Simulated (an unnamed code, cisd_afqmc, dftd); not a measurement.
System: SiH₄, charge 0, singlet. SiH4 (SMILES [SiH4]).
B3LYP-D3(BJ)/def2-TZVP minimum from the unnamed code:
```
Si
H 1 1.4803
H 1 1.4803 2 109.47
H 1 1.4803 2 109.47 3 -120.00
H 1 1.4803 2 109.47 4 -120.00
```

Wanted: enthalpy of formation at 298 K (by atomisation, with harmonic B3LYP-D3(BJ) thermal terms and the atoms' measured values of the G2/97 table; no spin-orbit terms), in kJ/mol. UHF or UKS for unpaired electrons; spin-orbit terms are left out. Cores are frozen in correlated methods. Rows without X2C or -DK are non-relativistic. AFQMC/CISD: phaseless, guided by CISD from CCSD amplitudes; bars are statistical, one sigma. Outlying blocks are dropped, and bars are widened where a walk drifts. Over all cases where full CI ran beside it in this data, AFQMC minus full CI had a median of +0.1 mEh and passed +0.4 mEh in a tenth of the cases. CBS(X,Y): correlation extrapolated as X^-3, Hartree-Fock from the larger set (Q,5: extrapolated as (X+1)exp(-9√X)). A bracket is a step between two methods taken in the basis named. The functionals are non-relativistic, so their misses hold any scalar relativity. Double hybrids freeze cores in their MP2 part. 'core' is core correlation in cc-pwCVTZ (1s frozen past Ne), 'X2C' scalar relativity in cc-pVTZ-DK, both at CCSD(T). Where a partner has so few electrons that a lower coupled-cluster level is exact, that level stands in.

Measured: 8.2 kcal/mol, 34.3 kJ/mol (G2/97 table in ASE (Curtiss et al.)); atomic spin-orbit terms, which the calculations lack, would raise the computed values.

```json
[
 {"level": "HF/cc-pV(T+d)Z", "program": "unnamed code", "enthalpy of formation at 298 K (kJ/mol)": "311.7", "error against that value": "277.4"},
 {"level": "PBE-D3(BJ)/def2-TZVPD", "program": "unnamed code + dftd3", "enthalpy of formation at 298 K (kJ/mol)": "65.9", "error against that value": "31.6"},
 {"level": "r2SCAN-D4/def2-TZVPD", "program": "unnamed code + dftd4", "enthalpy of formation at 298 K (kJ/mol)": "36.4", "error against that value": "2.1"},
 {"level": "PBE0/def2-TZVPD", "program": "unnamed code", "enthalpy of formation at 298 K (kJ/mol)": "63.2", "error against that value": "28.9"},
 {"level": "r2SCANh/def2-TZVPD", "program": "unnamed code", "enthalpy of formation at 298 K (kJ/mol)": "38.1", "error against that value": "3.8"},
 {"level": "CAM-B3LYP-D4/def2-TZVPD", "program": "unnamed code + dftd4", "enthalpy of formation at 298 K (kJ/mol)": "17.9", "error against that value": "-16.4"},
 {"level": "wB97X-V/def2-TZVPD", "program": "unnamed code", "enthalpy of formation at 298 K (kJ/mol)": "16.0", "error against that value": "-18.3"},
 {"level": "B2PLYP/def2-TZVPD", "program": "unnamed code", "enthalpy of formation at 298 K (kJ/mol)": "47.4", "error against that value": "13.1"},
 {"level": "B2GP-PLYP-D4/def2-TZVPD", "program": "unnamed code + dftd4", "enthalpy of formation at 298 K (kJ/mol)": "49.3", "error against that value": "15.0"},
 {"level": "MP2/cc-pV(T+d)Z", "program": "unnamed code", "enthalpy of formation at 298 K (kJ/mol)": "83.6", "error against that value": "49.3"},
 {"level": "MP2/CBS(cc-pV(Q+d)Z,cc-pV(5+d)Z)", "program": "unnamed code", "enthalpy of formation at 298 K (kJ/mol)": "52.9", "error against that value": "18.6"},
 {"level": "CCSDT(Q)/cc-pV(D+d)Z", "program": "unnamed code", "enthalpy of formation at 298 K (kJ/mol)": "105.4", "error against that value": "71.1"},
 {"level": "CCSDT(Q)/cc-pV(T+d)Z", "program": "unnamed code", "enthalpy of formation at 298 K (kJ/mol)": "50.2", "error against that value": "15.9"},
 {"level": "CCSDTQ/cc-pV(D+d)Z", "program": "unnamed code", "enthalpy of formation at 298 K (kJ/mol)": "105.4", "error against that value": "71.1"},
 {"level": "AFQMC/CISD/cc-pV(D+d)Z", "program": "cisd_afqmc", "enthalpy of formation at 298 K (kJ/mol)": "105.1 ± 0.3", "error against that value": "70.8"},
 {"level": "CCSD(T)/CBS(cc-pV(Q+d)Z,cc-pV(5+d)Z) + [AFQMC/CISD - CCSD(T)]/cc-pV(T+d)Z + core + X2C", "program": "unnamed code + cisd_afqmc", "enthalpy of formation at 298 K (kJ/mol)": "27.2 ± 0.3", "error against that value": "-7.1"},
 {"level": "CCSD(T)/CBS(cc-pV(Q+d)Z,cc-pV(5+d)Z) + [CCSDT(Q) - CCSD(T)]/cc-pV(T+d)Z + core + X2C", "program": "unnamed code", "enthalpy of formation at 298 K (kJ/mol)": "27.5", "error against that value": "-6.8"},
 {"level": "CCSD(T)/CBS(cc-pV(Q+d)Z,cc-pV(5+d)Z) + [CCSDT(Q) - CCSD(T)]/cc-pV(T+d)Z + [CCSDTQ - CCSDT(Q)]/cc-pV(D+d)Z + core + X2C", "program": "unnamed code", "enthalpy of formation at 298 K (kJ/mol)": "27.5", "error against that value": "-6.8"}
]
```
